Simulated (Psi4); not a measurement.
**CCl3F (SMILES FC(Cl)(Cl)Cl) at wB97M-V/6-31G(d) (spherical functions)**

Aim: the vertical singlet–triplet gap of CCl3F at wB97M-V/6-31G* (spherical functions), from 2 runs. 

The results are computed with Psi4 1.11.

**The experiment to reproduce.**

From NIST CCCBDB, for the gas: dipole moment 0.45 D.

How close the calculation comes is told below.

## Step 1: Starting point

CCl3F has 5 atoms, charge 0, and is taken as a singlet. SMILES: `FC(Cl)(Cl)Cl`. The coordinates come from a PBE0-D4/def2-TZVP relaxation.

Bond lengths: F1–C2 1.333 Å, C2–Cl3 1.760 Å, C2–Cl4 1.760 Å, C2–Cl5 1.760 Å. Angles: F1–C2–Cl3 108.5°, F1–C2–Cl4 108.5°, F1–C2–Cl5 108.5°, Cl3–C2–Cl4 110.4°, Cl3–C2–Cl5 110.4°, Cl4–C2–Cl5 110.4°.

## Step 2: A single-point energy at wB97M-V/6-31G(d) (spherical functions)

Contents of input.json:

```json
{
 "schema_name": "qcschema_input",
 "schema_version": 1,
 "molecule": {
  "schema_name": "qcschema_molecule",
  "schema_version": 2,
  "symbols": ["F", "C", "Cl", "Cl", "Cl"],
  "geometry": [1.72320346, -1.55095492, 1.28002489, 0.08441407, -0.07598589, 0.06272001, -2.61634472, 0.29783973, 1.967186, -0.71803924, -1.53914413, -2.81410456, 1.52674753, 2.86824521, -0.49584524],
  "molecular_charge": 0,
  "molecular_multiplicity": 1,
  "fix_symmetry": "c1"
 },
 "driver": "energy",
 "model": {
  "method": "wb97m-v",
  "basis": "6-31G*"
 },
 "keywords": {
  "puream": true,
  "e_convergence": 1e-09,
  "d_convergence": 1e-08,
  "scf_type": "pk",
  "dft_radial_points": 99,
  "dft_spherical_points": 590
 }
}
```

Launch:

```console
$ psi4 --qcschema input.json -n 1 --memory 2200MB
```

stdout:

```text
[...]
  Running in c1 symmetry.
[...]
  Nuclear repulsion =  368.460948696479875
[...]
  Multiplicity = 1
[...]
  Nalpha       = 33
  Nbeta        = 33
[...]
    Number of basis functions: 82
[...]
   @RKS iter   1: -1518.24516085000505    1.18593e-01   6.11882e-03 ADIIS/DIIS
[...]
   @RKS iter  11: -1518.36578651761738   -5.68434e-12   5.86890e-09 DIIS
[...]
    Orbital Energies [Eh]
    ---------------------
    Doubly Occupied:
       1A   -101.900203     2A   -101.900203     3A   -101.900177
       4A    -24.974200     5A    -10.623627     6A     -9.681115
       7A     -9.681114     8A     -9.681062     9A     -7.387160
      10A     -7.387135    11A     -7.387134    12A     -7.376716
      13A     -7.376715    14A     -7.376703    15A     -7.376597
      16A     -7.376595    17A     -7.376594    18A     -1.420069
      19A     -1.080268    20A     -0.985762    21A     -0.985761
      22A     -0.783689    23A     -0.668662    24A     -0.658081
      25A     -0.658080    26A     -0.533554    27A     -0.533554
      28A     -0.478216    29A     -0.463151    30A     -0.463150
      31A     -0.432571    32A     -0.432569    33A     -0.417473
[...]
  @RKS Final Energy: -1518.36578651761738
   => Energetics <=
    Nuclear Repulsion Energy =            368.4609486964798748
    One-Electron Energy =               -2829.8747531197695935
    Two-Electron Energy =                1019.9286931191555823
    DFT Exchange-Correlation Energy =     -77.1495161679735588
    Empirical Dispersion Energy =           0.0000000000000000
    VV10 Nonlocal Energy =                  0.2688409544903733
    Total Energy =                      -1518.3657865176173800
[...]
 Multipole Moments:
 ------------------------------------------------------------------------------------
     Multipole            Electronic (a.u.)      Nuclear  (a.u.)        Total (a.u.)
 ------------------------------------------------------------------------------------
 L = 1.  Multiply by 2.5417464519 to convert [e a0] to [Debye]
 Dipole X            :          0.3478534           -0.4077951           -0.0599417
 Dipole Y            :         -0.3130854            0.3670308            0.0539454
 Dipole Z            :          0.2584075           -0.3029148           -0.0445073
 Magnitude           :                                                    0.0921087
[...]
```

The result, in JSON:

```text
{
 "driver": "energy",
 "model": {
  "method": "wb97m-v",
  "basis": "6-31G*"
 },
 "success": true,
 "return_result": -1518.3657865176174,
 "properties": {
  "calcinfo_nbasis": 82,
  "calcinfo_nmo": 82,
  "calcinfo_nalpha": 33,
  "calcinfo_nbeta": 33,
  "calcinfo_natom": 5,
  "nuclear_repulsion_energy": 368.4609486964799,
  "return_energy": -1518.3657865176174,
  "scf_one_electron_energy": -2829.8747531197696,
  "scf_two_electron_energy": 1019.9286931191556,
  "scf_vv10_energy": 0.2688409544903733,
  "scf_xc_energy": -77.14951616797356,
  "scf_dipole_moment": [-0.059941744657978635, 0.0539453523417166, -0.0445072763255463],
  "scf_total_energy": -1518.3657865176174,
  "scf_iterations": 11
 }
}
```

Run time: 2 min. Hardware: 1 thread of Intel Xeon at 2.50GHz (Skylake/Cascade Lake), shared host; peak memory 0.98 GiB.

## Step 3: The triplet

Contents of calc.py:

```python
import psi4

psi4.set_memory('2200 MB')
psi4.set_num_threads(1)
psi4.core.set_output_file('psi4.out', False)

geom = psi4.geometry("""
0 3
F      0.911880    -0.820730     0.677360
C      0.044670    -0.040210     0.033190
Cl    -1.384510     0.157610     1.040990
Cl    -0.379970    -0.814480    -1.489160
Cl     0.807920     1.517810    -0.262390
symmetry c1
""")

options = {'basis': '6-31G*', 'reference': 'uks', 'puream': True, 'e_convergence': 1e-09, 'd_convergence': 1e-08, 'scf_type': 'pk', 'dft_radial_points': 99, 'dft_spherical_points': 590, 'maxiter': 100}
psi4.set_options(options)

result = psi4.energy("wb97m-v", molecule=geom)
print('E =', round(result, 9))
```

Launch:

```console
$ python calc.py
```

psi4.out:

```text
[...]
  Running in c1 symmetry.
[...]
  Nuclear repulsion =  368.460948749158433
[...]
  Multiplicity = 3
[...]
  Nalpha       = 34
  Nbeta        = 32
[...]
    Number of basis functions: 82
[...]
   @UKS iter   1: -1518.07526994094292    2.88484e-01   4.04331e-03 DIIS/ADIIS
[...]
   @UKS iter  13: -1518.12391329165189   -5.45697e-12   6.95556e-09 DIIS
[...]
   @S^2 Observed:                2.005782925E+00
[...]
    Orbital Energies [Eh]
    ---------------------
    Alpha Occupied:
       1A   -101.918904     2A   -101.918901     3A   -101.918877
       4A    -24.969130     5A    -10.555159     6A     -9.697206
       7A     -9.697203     8A     -9.697158     9A     -7.400714
      10A     -7.400700    11A     -7.400700    12A     -7.400679
      13A     -7.400672    14A     -7.400670    15A     -7.391606
      16A     -7.391603    17A     -7.391596    18A     -1.414818
      19A     -1.082449    20A     -0.998846    21A     -0.998844
      22A     -0.788728    23A     -0.670600    24A     -0.659560
      25A     -0.659559    26A     -0.540543    27A     -0.540543
      28A     -0.487482    29A     -0.483839    30A     -0.483837
      31A     -0.446572    32A     -0.445914    33A     -0.445912
      34A     -0.183088
[...]
  @UKS Final Energy: -1518.12391329165189
   => Energetics <=
    Nuclear Repulsion Energy =            368.4609487491584332
    One-Electron Energy =               -2829.3898501272451540
    Two-Electron Energy =                1019.6896594015304345
    DFT Exchange-Correlation Energy =     -77.1532503160317589
    Empirical Dispersion Energy =           0.0000000000000000
    VV10 Nonlocal Energy =                  0.2685790009362284
    Total Energy =                      -1518.1239132916518884
[...]
 Multipole Moments:
 ------------------------------------------------------------------------------------
     Multipole            Electronic (a.u.)      Nuclear  (a.u.)        Total (a.u.)
 ------------------------------------------------------------------------------------
 L = 1.  Multiply by 2.5417464519 to convert [e a0] to [Debye]
 Dipole X            :          0.3857311           -0.4077951           -0.0220640
 Dipole Y            :         -0.3471255            0.3670308            0.0199053
 Dipole Z            :          0.2865053           -0.3029148           -0.0164095
 Magnitude           :                                                    0.0339457
[...]
```

On the terminal:

```text
E = -1518.123913292
```

Wall time 2.8 min (1 thread of Intel Xeon at 2.50GHz (Skylake/Cascade Lake), shared host); peak memory 0.98 GiB.

## Step 4: Outcome

At wB97M-V/6-31G* (spherical functions):

```
                                        quantity           value
                           singlet: total energy  -1518.36579 Eh
                          singlet: dipole moment          0.23 D
                            singlet: HOMO energy       -11.36 eV
                            singlet: LUMO energy         1.11 eV
                          singlet: HOMO–LUMO gap        12.47 eV
                           triplet: total energy  -1518.12391 Eh
                          triplet: dipole moment          0.09 D
     triplet: HOMO energy (highest over α and β)        -4.98 eV
                                   triplet: ⟨S²⟩           2.006
vertical energy of the triplet above the singlet        6.582 eV
```

**Reading.** At this shape the triplet lies 6.58 eV (635 kJ/mol) above the singlet. At wB97M-V/6-31G*: Experiment gives 0.45 D for the dipole moment (NIST CCCBDB), so the computed value is 0.22 D (48 %) too low.
